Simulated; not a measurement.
# BH₂+ (triplet): inputs that go wrong at scale of all distances = 1.117

3 inputs are run for BH₂+ (triplet) as typed; the log has to tell whether the result can be used and what must change.

The runs use an electronic-structure code, Gaussian basis; the settings change from run to run.

15 further runs of the same task are left out: 11 that didn't finish, 4 set aside as unsound or not needed.

### Step 1. The geometry

The geometry derives from a PBE0/def2-TZVP stationary point (not a proven minimum). All distances are scaled together.

3 atoms, charge 1, spin multiplicity 3.

Atoms are counted from 1 here; the program's logs count them from 0.

Bond lengths: B1–H2 1.442 Å, B1–H3 1.442 Å. Angles: H2–B1–H3 66.8°.

### Step 2. Attempt 1

Contents of in.yaml:

```yaml
crystal:
  periodic: [false, false, false]
  atoms:
    - {symbol: B, position_ang: [0.000000, 0.000000, -0.189192]}
    - {symbol: H, position_ang: [0.000000, 0.793691, 1.014623]}
    - {symbol: H, position_ang: [0.000000, -0.793691, 1.014623]}
basis:
  gaussian: {orbitals: def2-SVPD}
total_charge: 1
magnetization: {spin_polarized: false, initial_magnetization: 2}
hamiltonian: {pseudopotentials: {relativity: none}}
correlation: {method: sc_nevpt2, electrons: outside_noble_gas}
```

On the command line:

```console
$ dft run in.yaml --threads 1 --pin off --events-out ev --progress --plain --max-ram 2393MiB
```

Log:

```text
Error: this correlation method needs an active space: name one as the reference
```

Wall time 0.03 s (1 thread of Arm Neoverse V1, shared host).

**Diagnosis.** The run was refused. This method needs an active space and has none. Fix: add an active_space block.

### Step 3. Attempt 2

Contents of in.yaml:

```yaml
crystal:
  periodic: [false, false, false]
  atoms:
    - {symbol: B, position_ang: [0.000000, 0.000000, -0.189192]}
    - {symbol: H, position_ang: [0.000000, 0.793691, 1.014623]}
    - {symbol: H, position_ang: [0.000000, -0.793691, 1.014623]}
basis:
  gaussian: {orbitals: STO-3G}
total_charge: 1
magnetization: {spin_polarized: false, initial_magnetization: 2}
correlation: {method: caspt2, electrons: outside_noble_gas}
```

Same command.

Log:

```text
Error: YAML parse error: error: line 11 column 23: unknown variant `caspt2`, expected one of mp2, rpa, ccsd, ccsd_t, bccd, bccd_t, ccsdt, ccsdt_q, ccsdt_q_b, ccsdtq, fci, sc_nevpt2, fic_nevpt4_sd, fic_mrcisd_q, fic_mrcisd_q_relaxed
  --> <input>:11:23
   |
 9 | total_charge: 1
10 | magnetization: {spin_polarized: false, initial_magnetization: 2}
11 | correlation: {method: caspt2, electrons: outside_noble_gas}
   |                       ^ unknown variant `caspt2`, expected one of mp2, rpa, ccsd, ccsd_t, bccd, bccd_t, ccsdt, ccsdt_q, ccsdt_q_b, ccsdtq, fci, sc_nevpt2, fic_nevpt4_sd, fic_mrcisd_q, fic_mrcisd_q_relaxed
```

It took 0.03 s on 1 thread of Arm Neoverse V1, shared host.

What is wrong: The run was refused. The method's name isn't one that the program knows. Fix: name one from the list in the message.

### Step 4. Attempt 3

Contents of in.yaml:

```yaml
crystal:
  periodic: [false, false, false]
  atoms:
    - {symbol: B, position_ang: [0.000000, 0.000000, -0.189192]}
    - {symbol: H, position_ang: [0.000000, 0.793691, 1.014623]}
    - {symbol: H, position_ang: [0.000000, -0.793691, 1.014623]}
basis:
  gaussian: {orbitals: def2-TZVPP}
total_charge: 1
magnetization: {spin_polarized: false, initial_magnetization: 2}
correlation: {method: ccsdtq, electrons: all, diis_vectors: 1}
output: {forces: true}
```

Launched as before.

Log:

```text
Functional definition: HF
  name "HF"
  cite "Fock, Z. Phys. 61, 126 (1930) doi:10.1007/BF01340294"
  parent pbe
  exchange = exact_x
  correlation = 0
733 factors; integrals over basis functions are off by at most 2.0e-7 eV
mean field evaluation 1: about -688.4367 eV, gradient 6.0e0 eV
mean field evaluation 2: about -688.4371 eV, gradient 6.0e0 eV
mean field evaluation 4: about -689.0740 eV, gradient 9.7e-1 eV
mean field evaluation 8: about -689.0991 eV, gradient 3.8e-3 eV
mean field evaluation 16: about -689.0991 eV, gradient 8.5e-6 eV
mean field -689.09912010 eV, -25.3239255754 hartree, gradient 8.5e-6 eV, S^2 2.000000; 0 other end points of the search recorded, 0 dependent functions left out
mean field evaluation 32: about -689.2483 eV, gradient 3.0e-1 eV
reference -689.09912010 eV, -25.3239255754 hartree; 4, 2 occupied and 55, 57 virtual orbitals, 733 factors
```

Wall time 99 s (1 thread of Arm Neoverse V1, shared host).

What is wrong: The run was cut at its time limit. The job is too large for the time given. Cure: a smaller basis or space, or a lower level; a longer limit helps only where the log shows it near its end.

### Step 5. How the runs ended

```tsv
attempt	level	ended	cause	time
1	'sc_nevpt2'/def2-SVPD	refused	this method needs an active space and has none	0.03 s
2	'caspt2'/STO-3G	refused	the method's name isn't one that the program knows	0.03 s
3	CCSDTQ on ROHF/def2-TZVPP	cut at its time limit	the job is too large for the time given	99 s
```

2 refused, 1 cut at its time limit.
